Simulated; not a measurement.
# CH₄O with CH₂O: structure and interaction energy, part 3 of 4

Gaussian basis. The steps go on from the part before.

### 15 CCSD(T)/def2-TZVPPD

The inputs:

ab/in.yaml

```yaml
crystal:
  periodic: [false, false, false]
  atoms:
    - {symbol: C, position_ang: [0.063934, -0.249616, -1.422878]}
    - {symbol: O, position_ang: [0.447953, 0.858959, -0.633149]}
    - {symbol: H, position_ang: [0.945885, -0.880483, -1.536686]}
    - {symbol: H, position_ang: [-0.269608, 0.056352, -2.420571]}
    - {symbol: H, position_ang: [-0.727973, -0.837241, -0.944831]}
    - {symbol: H, position_ang: [-0.313781, 1.436564, -0.540872]}
    - {symbol: C, position_ang: [-0.032442, -0.093392, 1.869253]}
    - {symbol: O, position_ang: [-1.189288, -0.399632, 1.805179]}
    - {symbol: H, position_ang: [0.294779, 0.906835, 2.212642]}
    - {symbol: H, position_ang: [0.780542, -0.798246, 1.611913]}
basis:
  gaussian: {orbitals: "def2-TZVPPD.json"}
correlation: {method: ccsd_t}
```

a/in.yaml

```yaml
crystal:
  periodic: [false, false, false]
  atoms:
    - {symbol: C, position_ang: [0.063934, -0.249616, -1.422878]}
    - {symbol: O, position_ang: [0.447953, 0.858959, -0.633149]}
    - {symbol: H, position_ang: [0.945885, -0.880483, -1.536686]}
    - {symbol: H, position_ang: [-0.269608, 0.056352, -2.420571]}
    - {symbol: H, position_ang: [-0.727973, -0.837241, -0.944831]}
    - {symbol: H, position_ang: [-0.313781, 1.436564, -0.540872]}
basis:
  gaussian:
    orbitals: "def2-TZVPPD.json"
    ghost_atoms:
      - {symbol: C, position_ang: [-0.032442, -0.093392, 1.869253]}
      - {symbol: O, position_ang: [-1.189288, -0.399632, 1.805179]}
      - {symbol: H, position_ang: [0.294779, 0.906835, 2.212642]}
      - {symbol: H, position_ang: [0.780542, -0.798246, 1.611913]}
correlation: {method: ccsd_t}
```

b/in.yaml

```yaml
crystal:
  periodic: [false, false, false]
  atoms:
    - {symbol: C, position_ang: [-0.032442, -0.093392, 1.869253]}
    - {symbol: O, position_ang: [-1.189288, -0.399632, 1.805179]}
    - {symbol: H, position_ang: [0.294779, 0.906835, 2.212642]}
    - {symbol: H, position_ang: [0.780542, -0.798246, 1.611913]}
basis:
  gaussian:
    orbitals: "def2-TZVPPD.json"
    ghost_atoms:
      - {symbol: C, position_ang: [0.063934, -0.249616, -1.422878]}
      - {symbol: O, position_ang: [0.447953, 0.858959, -0.633149]}
      - {symbol: H, position_ang: [0.945885, -0.880483, -1.536686]}
      - {symbol: H, position_ang: [-0.269608, 0.056352, -2.420571]}
      - {symbol: H, position_ang: [-0.727973, -0.837241, -0.944831]}
      - {symbol: H, position_ang: [-0.313781, 1.436564, -0.540872]}
correlation: {method: ccsd_t}
```

The same command starts each run, in its folder.

Command:

```bash
dft run in.yaml --threads 4 --pin off --events-out ev --progress --plain --max-ram 9574MiB
```

Log of ab (excerpt; [...] marks lines left out):

```text
Functional definition: HF
  name "HF"
  cite "Fock, Z. Phys. 61, 126 (1930) doi:10.1007/BF01340294"
  parent pbe
[...]
1484 factors; integrals over basis functions are off by at most 1.0e-3 eV
[...]
mean field -6231.83866592 eV, -229.0158468805 hartree, gradient 2.2e-6 eV, S^2 0.000000; 0 other end points of the search recorded, 0 dependent functions left out
4 core orbitals not correlated: weight in the atoms' cores, before any rotation towards them, 1.000 or more for the frozen orbitals, at most 0.000 for the correlated occupied ones
reference -6231.83866592 eV, -229.0158468805 hartree; 13, 13 occupied and 239, 239 virtual orbitals, 1484 factors
second order -22.54286629 eV of doubles, -0.00000000 eV of singles
cycle   1  -22.60762150 eV  change   -6.5e-2 eV  update   1.1e-1
[...]
cycle   9  -23.30602209 eV  change   -2.4e-5 eV  update   3.2e-5
perturbative correction -0.87936360 eV, -0.0323160162 hartree
Total energy: -6256.02405161 eV, -229.9046434112 hartree
```

Log of a (excerpt; [...] marks lines left out):

```text
[... 4 set-up lines as earlier in the session ...]
[...]
1491 factors; integrals over basis functions are off by at most 1.0e-3 eV
[...]
mean field -3131.92112146 eV, -115.0959783214 hartree, gradient 1.3e-6 eV, S^2 0.000000; 0 other end points of the search recorded, 0 dependent functions left out
2 core orbitals not correlated: weight in the atoms' cores, before any rotation towards them, 1.000 or more for the frozen orbitals, at most 0.000 for the correlated occupied ones
reference -3131.92112146 eV, -115.0959783214 hartree; 7, 7 occupied and 247, 247 virtual orbitals, 1491 factors
second order -11.69802433 eV of doubles, -0.00000000 eV of singles
cycle   1  -11.88656363 eV  change   -1.9e-1 eV  update   6.5e-2
[...]
cycle   9  -12.20152619 eV  change   -2.9e-6 eV  update   1.1e-5
perturbative correction -0.41091812 eV, -0.0151009624 hartree
Total energy: -3144.53356577 eV, -115.5594771007 hartree
```

b printed (excerpt; [...] marks lines left out):

```text
[... 4 set-up lines as earlier in the session ...]
[...]
1493 factors; integrals over basis functions are off by at most 1.0e-3 eV
[...]
mean field -3099.87070168 eV, -113.9181471191 hartree, gradient 1.0e-6 eV, S^2 0.000000; 0 other end points of the search recorded, 0 dependent functions left out
2 core orbitals not correlated: weight in the atoms' cores, before any rotation towards them, 1.000 or more for the frozen orbitals, at most 0.000 for the correlated occupied ones
reference -3099.87070168 eV, -113.9181471191 hartree; 6, 6 occupied and 248, 248 virtual orbitals, 1493 factors
second order -10.76202092 eV of doubles, -0.00000000 eV of singles
cycle   1  -10.65836076 eV  change    1.0e-1 eV  update   8.3e-2
[...]
cycle  10  -11.04125227 eV  change   -1.4e-7 eV  update   5.8e-6
perturbative correction -0.45269437 eV, -0.0166362112 hartree
Total energy: -3111.36464832 eV, -114.3405418672 hartree
```

They took 71 s (ab), 33 s (a), 25 s (b) on 4 threads of Intel Xeon Platinum 8488C, shared host; peak memory 6.1 GiB.

E(ab) − E(a) − E(b) = -12.14 kJ/mol.

### 16 MP2/def2-QZVPPD

Edit ab/in.yaml of step 15 so:

```diff
@@ -14,3 +14,3 @@
 basis:
-  gaussian: {orbitals: "def2-TZVPPD.json"}
-correlation: {method: ccsd_t}
+  gaussian: {orbitals: "def2-QZVPPD.json"}
+correlation: {method: mp2}
```

Edit a/in.yaml of step 15 so:

```diff
@@ -11,3 +11,3 @@
   gaussian:
-    orbitals: "def2-TZVPPD.json"
+    orbitals: "def2-QZVPPD.json"
     ghost_atoms:
@@ -17,2 +17,2 @@
       - {symbol: H, position_ang: [0.780542, -0.798246, 1.611913]}
-correlation: {method: ccsd_t}
+correlation: {method: mp2}
```

Edit b/in.yaml of step 15 so:

```diff
@@ -9,3 +9,3 @@
   gaussian:
-    orbitals: "def2-TZVPPD.json"
+    orbitals: "def2-QZVPPD.json"
     ghost_atoms:
@@ -17,2 +17,2 @@
       - {symbol: H, position_ang: [-0.313781, 1.436564, -0.540872]}
-correlation: {method: ccsd_t}
+correlation: {method: mp2}
```

One command serves all of them, each in its own folder.

Command:

```bash
dft run in.yaml --threads 4 --pin off --events-out ev --progress --plain --max-ram 9574MiB
```

ab printed (excerpt; [...] marks lines left out):

```text
[... 4 set-up lines as earlier in the session ...]
[...]
2654 factors; integrals over basis functions are off by at most 8.9e-4 eV
[...]
mean field -6232.11059372 eV, -229.0258400429 hartree, gradient 2.6e-6 eV, S^2 0.000000; 0 other end points of the search recorded, 0 dependent functions left out
4 core orbitals not correlated: weight in the atoms' cores, before any rotation towards them, 1.000 or more for the frozen orbitals, at most 0.000 for the correlated occupied ones
reference -6232.11059372 eV, -229.0258400429 hartree; 13, 13 occupied and 439, 439 virtual orbitals, 2654 factors
second order -24.09769047 eV of doubles, -0.00000000 eV of singles
Total energy: -6256.20828419 eV, -229.9114138338 hartree
```

Output in a (excerpt; [...] marks lines left out):

```text
[... 4 set-up lines as earlier in the session ...]
[...]
2654 factors; integrals over basis functions are off by at most 8.9e-4 eV
[...]
mean field -3132.05964361 eV, -115.1010689165 hartree, gradient 5.9e-6 eV, S^2 0.000000; 0 other end points of the search recorded, 0 dependent functions left out
2 core orbitals not correlated: weight in the atoms' cores, before any rotation towards them, 1.000 or more for the frozen orbitals, at most 0.000 for the correlated occupied ones
reference -3132.05964361 eV, -115.1010689165 hartree; 7, 7 occupied and 447, 447 virtual orbitals, 2654 factors
second order -12.49963909 eV of doubles, -0.00000000 eV of singles
Total energy: -3144.55928271 eV, -115.5604221806 hartree
```

b printed (excerpt; [...] marks lines left out):

```text
[... 4 set-up lines as earlier in the session ...]
[...]
2654 factors; integrals over basis functions are off by at most 8.8e-4 eV
[...]
mean field -3100.00379250 eV, -113.9230381163 hartree, gradient 2.9e-6 eV, S^2 0.000000; 0 other end points of the search recorded, 0 dependent functions left out
2 core orbitals not correlated: weight in the atoms' cores, before any rotation towards them, 1.000 or more for the frozen orbitals, at most 0.000 for the correlated occupied ones
reference -3100.00379250 eV, -113.9230381163 hartree; 6, 6 occupied and 448, 448 virtual orbitals, 2654 factors
second order -11.50474662 eV of doubles, -0.00000000 eV of singles
Total energy: -3111.50853912 eV, -114.3458297564 hartree
```

They took 19 s (ab), 12 s (a), 14 s (b) on 4 threads of Intel Xeon Platinum 8488C, shared host; peak memory 2.7 GiB.

E(ab) − E(a) − E(b) = -13.55 kJ/mol.

### 17 Hartree-Fock/STO-3G

Edit ab/in.yaml of step 16 so:

```diff
@@ -14,3 +14,3 @@
 basis:
-  gaussian: {orbitals: "def2-QZVPPD.json"}
-correlation: {method: mp2}
+  gaussian: {orbitals: STO-3G}
+hamiltonian: {xc: hf}
```

Edit a/in.yaml of step 16 so:

```diff
@@ -11,3 +11,3 @@
   gaussian:
-    orbitals: "def2-QZVPPD.json"
+    orbitals: STO-3G
     ghost_atoms:
@@ -17,2 +17,2 @@
       - {symbol: H, position_ang: [0.780542, -0.798246, 1.611913]}
-correlation: {method: mp2}
+hamiltonian: {xc: hf}
```

Edit b/in.yaml of step 16 so:

```diff
@@ -9,3 +9,3 @@
   gaussian:
-    orbitals: "def2-QZVPPD.json"
+    orbitals: STO-3G
     ghost_atoms:
@@ -17,2 +17,2 @@
       - {symbol: H, position_ang: [-0.313781, 1.436564, -0.540872]}
-correlation: {method: mp2}
+hamiltonian: {xc: hf}
```

Each run has its own folder and the same command.

Command:

```bash
dft run in.yaml --threads 4 --pin off --events-out ev --progress --plain --max-ram 9574MiB
```

ab printed (excerpt; [...] marks lines left out):

```text
[... 4 set-up lines as earlier in the session ...]
[...]
367 factors; integrals over basis functions are off by at most 4.1e-5 eV
[...]
mean field -6147.08048417 eV, -225.9010411523 hartree, gradient 8.3e-6 eV, S^2 0.000000; 0 other end points of the search recorded, 0 dependent functions left out
reference -6147.08048417 eV, -225.9010411523 hartree; 17, 17 occupied and 9, 9 virtual orbitals, 367 factors
Total energy: -6147.08048417 eV, -225.9010411523 hartree
```

a printed (excerpt; [...] marks lines left out):

```text
[... 4 set-up lines as earlier in the session ...]
[...]
316 factors; integrals over basis functions are off by at most 2.6e-3 eV
[...]
mean field -3089.81470780 eV, -113.5485961601 hartree, gradient 6.7e-6 eV, S^2 0.000000; 0 other end points of the search recorded, 0 dependent functions left out
reference -3089.81470780 eV, -113.5485961601 hartree; 9, 9 occupied and 17, 17 virtual orbitals, 316 factors
Total energy: -3089.81470780 eV, -113.5485961601 hartree
```

b printed (excerpt; [...] marks lines left out):

```text
[... 4 set-up lines as earlier in the session ...]
[...]
304 factors; integrals over basis functions are off by at most 2.6e-3 eV
[...]
mean field -3057.31360879 eV, -112.3542028013 hartree, gradient 1.9e-5 eV, S^2 0.000000; 0 other end points of the search recorded, 0 dependent functions left out
reference -3057.31360879 eV, -112.3542028013 hartree; 8, 8 occupied and 18, 18 virtual orbitals, 304 factors
Total energy: -3057.31360879 eV, -112.3542028013 hartree
```

Wall times: 0.1 s (ab), 0.1 s (a), 0.1 s (b) on 4 threads of Intel Xeon Platinum 8488C, shared host.

E(ab) − E(a) − E(b) = +4.62 kJ/mol.

### 18 PBE-D4/STO-3G

Each input of step 17 (ab, a, b) changes in the same lines:

```diff
-hamiltonian: {xc: hf}
+hamiltonian: {xc: pbe, dispersion: d4}
```

One command serves all of them, each in its own folder.

Command:

```bash
dft run in.yaml --threads 4 --pin off --events-out ev --progress --plain --max-ram 9574MiB
```

ab printed (excerpt; [...] marks lines left out):

```text
[... 4 set-up lines as earlier in the session ...]
[...]
367 factors; integrals over basis functions are off by at most 4.1e-5 eV
[...]
mean field -6173.17974043 eV, -226.8601711292 hartree, gradient 8.6e-6 eV, S^2 0.000000; 0 other end points of the search recorded, 0 dependent functions left out
reference -6173.17976121 eV, -226.8601718930 hartree; 17, 17 occupied and 9, 9 virtual orbitals, 367 factors
Total energy: -6173.29682730 eV, -226.8644739923 hartree
```

Log of a (excerpt; [...] marks lines left out):

```text
[... 4 set-up lines as earlier in the session ...]
[...]
316 factors; integrals over basis functions are off by at most 2.6e-3 eV
[...]
mean field -3102.91475055 eV, -114.0300138516 hartree, gradient 9.8e-6 eV, S^2 0.000000; 0 other end points of the search recorded, 0 dependent functions left out
reference -3102.91476935 eV, -114.0300145425 hartree; 9, 9 occupied and 17, 17 virtual orbitals, 316 factors
Total energy: -3102.95629812 eV, -114.0315406966 hartree
```

b printed (excerpt; [...] marks lines left out):

```text
[... 4 set-up lines as earlier in the session ...]
[...]
304 factors; integrals over basis functions are off by at most 2.6e-3 eV
[...]
mean field -3070.20121030 eV, -112.8278134214 hartree, gradient 4.0e-5 eV, S^2 0.000000; 0 other end points of the search recorded, 0 dependent functions left out
reference -3070.20122503 eV, -112.8278139628 hartree; 8, 8 occupied and 18, 18 virtual orbitals, 304 factors
Total energy: -3070.22551506 eV, -112.8287066050 hartree
```

Wall times: 0.25 s (ab), 0.25 s (a), 0.2 s (b) on 4 threads of Intel Xeon Platinum 8488C, shared host.

Interaction energy, ab − a − b: -11.10 kJ/mol.

### 19 B3LYP-D4/6-31G

Edit ab/in.yaml of step 18 so:

```diff
@@ -14,3 +14,3 @@
 basis:
-  gaussian: {orbitals: STO-3G}
-hamiltonian: {xc: pbe, dispersion: d4}
+  gaussian: {orbitals: 6-31G}
+hamiltonian: {xc: {name: B3LYP}, dispersion: d4}
```

Edit a/in.yaml of step 18 so:

```diff
@@ -11,3 +11,3 @@
   gaussian:
-    orbitals: STO-3G
+    orbitals: 6-31G
     ghost_atoms:
@@ -17,2 +17,2 @@
       - {symbol: H, position_ang: [0.780542, -0.798246, 1.611913]}
-hamiltonian: {xc: pbe, dispersion: d4}
+hamiltonian: {xc: {name: B3LYP}, dispersion: d4}
```

Edit b/in.yaml of step 18 so:

```diff
@@ -9,3 +9,3 @@
   gaussian:
-    orbitals: STO-3G
+    orbitals: 6-31G
     ghost_atoms:
@@ -17,2 +17,2 @@
       - {symbol: H, position_ang: [-0.313781, 1.436564, -0.540872]}
-hamiltonian: {xc: pbe, dispersion: d4}
+hamiltonian: {xc: {name: B3LYP}, dispersion: d4}
```

Each run has its own folder and the same command.

Command:

```bash
dft run in.yaml --threads 4 --pin off --events-out ev --progress --plain --max-ram 9574MiB
```

Output in ab (excerpt; [...] marks lines left out):

```text
[... 6 set-up lines as earlier in the session ...]
[...]
597 factors; integrals over basis functions are off by at most 2.4e-4 eV
[...]
mean field -6262.54261505 eV, -230.1441961994 hartree, gradient 9.6e-6 eV, S^2 0.000000; 0 other end points of the search recorded, 0 dependent functions left out
reference -6262.54279432 eV, -230.1442027872 hartree; 17, 17 occupied and 31, 31 virtual orbitals, 597 factors
Total energy: -6262.72640699 eV, -230.1509504284 hartree
```

Output in a (excerpt; [...] marks lines left out):

```text
[... 6 set-up lines as earlier in the session ...]
[...]
532 factors; integrals over basis functions are off by at most 1.4e-3 eV
[...]
mean field -3147.82647059 eV, -115.6804891206 hartree, gradient 1.7e-5 eV, S^2 0.000000; 0 other end points of the search recorded, 0 dependent functions left out
reference -3147.82662939 eV, -115.6804949565 hartree; 9, 9 occupied and 39, 39 virtual orbitals, 532 factors
Total energy: -3147.89298872 eV, -115.6829336170 hartree
```

Log of b (excerpt; [...] marks lines left out):

```text
[... 6 set-up lines as earlier in the session ...]
[...]
533 factors; integrals over basis functions are off by at most 8.3e-4 eV
[...]
mean field -3114.62517409 eV, -114.4603639789 hartree, gradient 1.8e-5 eV, S^2 0.000000; 0 other end points of the search recorded, 0 dependent functions left out
reference -3114.62532668 eV, -114.4603695868 hartree; 8, 8 occupied and 40, 40 virtual orbitals, 533 factors
Total energy: -3114.66441573 eV, -114.4618060826 hartree
```

Times: 0.45 s (ab), 0.35 s (a), 0.3 s (b) on 4 threads of Intel Xeon Platinum 8488C, shared host.

E(ab) − E(a) − E(b) = -16.31 kJ/mol.

### 20 SPW92/def2-SVP

Edit ab/in.yaml of step 19 so:

```diff
@@ -14,3 +14,3 @@
 basis:
-  gaussian: {orbitals: 6-31G}
-hamiltonian: {xc: {name: B3LYP}, dispersion: d4}
+  gaussian: {orbitals: def2-SVP}
+hamiltonian: {xc: lda}
```

Edit a/in.yaml of step 19 so:

```diff
@@ -11,3 +11,3 @@
   gaussian:
-    orbitals: 6-31G
+    orbitals: def2-SVP
     ghost_atoms:
@@ -17,2 +17,2 @@
       - {symbol: H, position_ang: [0.780542, -0.798246, 1.611913]}
-hamiltonian: {xc: {name: B3LYP}, dispersion: d4}
+hamiltonian: {xc: lda}
```

Edit b/in.yaml of step 19 so:

```diff
@@ -9,3 +9,3 @@
   gaussian:
-    orbitals: 6-31G
+    orbitals: def2-SVP
     ghost_atoms:
@@ -17,2 +17,2 @@
       - {symbol: H, position_ang: [-0.313781, 1.436564, -0.540872]}
-hamiltonian: {xc: {name: B3LYP}, dispersion: d4}
+hamiltonian: {xc: lda}
```

Each run has its own folder and the same command.

Command:

```bash
dft run in.yaml --threads 4 --pin off --events-out ev --progress --plain --max-ram 9574MiB
```

Output in ab (excerpt; [...] marks lines left out):

```text
Functional definition: SPW92
  name "SPW92"
  cite "Dirac, Proc. Camb. Phil. Soc. 26, 376 (1930) doi:10.1017/S0305004100016108"
  cite "Slater, Phys. Rev. 81, 385 (1951) doi:10.1103/PhysRev.81.385"
  cite "Perdew & Wang, Phys. Rev. B 45, 13244 (1992) doi:10.1103/PhysRevB.45.13244"
[...]
950 factors; their error is unknown
[...]
mean field -6209.64221055 eV, -228.2001421911 hartree, gradient 3.4e-5 eV, S^2 0.000000; 0 other end points of the search recorded, 0 dependent functions left out
reference -6209.64223670 eV, -228.2001431520 hartree; 17, 17 occupied and 69, 69 virtual orbitals, 950 factors
Total energy: -6209.64223670 eV, -228.2001431520 hartree
```

Log of a (excerpt; [...] marks lines left out):

```text
[... 5 set-up lines as earlier in the session ...]
[...]
822 factors; their error is unknown
[...]
mean field -3120.93617982 eV, -114.6922891618 hartree, gradient 8.2e-5 eV, S^2 0.000000; 0 other end points of the search recorded, 0 dependent functions left out
reference -3120.93620657 eV, -114.6922901449 hartree; 9, 9 occupied and 77, 77 virtual orbitals, 822 factors
Total energy: -3120.93620657 eV, -114.6922901449 hartree
```

Log of b (excerpt; [...] marks lines left out):

```text
[... 5 set-up lines as earlier in the session ...]
[...]
788 factors; their error is unknown
[...]
mean field -3088.45154167 eV, -113.4985007286 hartree, gradient 1.7e-5 eV, S^2 0.000000; 0 other end points of the search recorded, 0 dependent functions left out
reference -3088.45156636 eV, -113.4985016362 hartree; 8, 8 occupied and 78, 78 virtual orbitals, 788 factors
Total energy: -3088.45156636 eV, -113.4985016362 hartree
```

Wall times: 0.3 s (ab), 0.25 s (a), 0.25 s (b) on 4 threads of Intel Xeon Platinum 8488C, shared host.

E(ab) − E(a) − E(b) = -24.55 kJ/mol.

### 21 PBE-D4/def2-SVP

Each input of step 20 (ab, a, b) changes in the same lines:

```diff
-hamiltonian: {xc: lda}
+hamiltonian: {xc: pbe, dispersion: d4}
```

The same command starts each run, in its folder.

Command:

```bash
dft run in.yaml --threads 4 --pin off --events-out ev --progress --plain --max-ram 9574MiB
```

Log of ab (excerpt; [...] marks lines left out):

```text
[... 4 set-up lines as earlier in the session ...]
[...]
950 factors; their error is unknown
[...]
mean field -6252.58338959 eV, -229.7782014141 hartree, gradient 3.6e-5 eV, S^2 0.000000; 0 other end points of the search recorded, 0 dependent functions left out
reference -6252.58341742 eV, -229.7782024371 hartree; 17, 17 occupied and 69, 69 virtual orbitals, 950 factors
Total energy: -6252.70048351 eV, -229.7825045364 hartree
```

Output in a (excerpt; [...] marks lines left out):

```text
[... 4 set-up lines as earlier in the session ...]
[...]
822 factors; their error is unknown
[...]
mean field -3142.65588333 eV, -115.4904735437 hartree, gradient 9.0e-5 eV, S^2 0.000000; 0 other end points of the search recorded, 0 dependent functions left out
reference -3142.65591194 eV, -115.4904745950 hartree; 9, 9 occupied and 77, 77 virtual orbitals, 822 factors
Total energy: -3142.69744071 eV, -115.4920007492 hartree
```

b printed (excerpt; [...] marks lines left out):

```text
[... 4 set-up lines as earlier in the session ...]
[...]
788 factors; their error is unknown
[...]
mean field -3109.81345875 eV, -114.2835367019 hartree, gradient 8.5e-5 eV, S^2 0.000000; 0 other end points of the search recorded, 0 dependent functions left out
reference -3109.81348507 eV, -114.2835376689 hartree; 8, 8 occupied and 78, 78 virtual orbitals, 788 factors
Total energy: -3109.83777510 eV, -114.2844303110 hartree
```

Times: 0.45 s (ab), 0.35 s (a), 0.35 s (b) on 4 threads of Intel Xeon Platinum 8488C, shared host.

E(ab) − E(a) − E(b) = -15.95 kJ/mol.

(Part 3 of 4 ends here.)
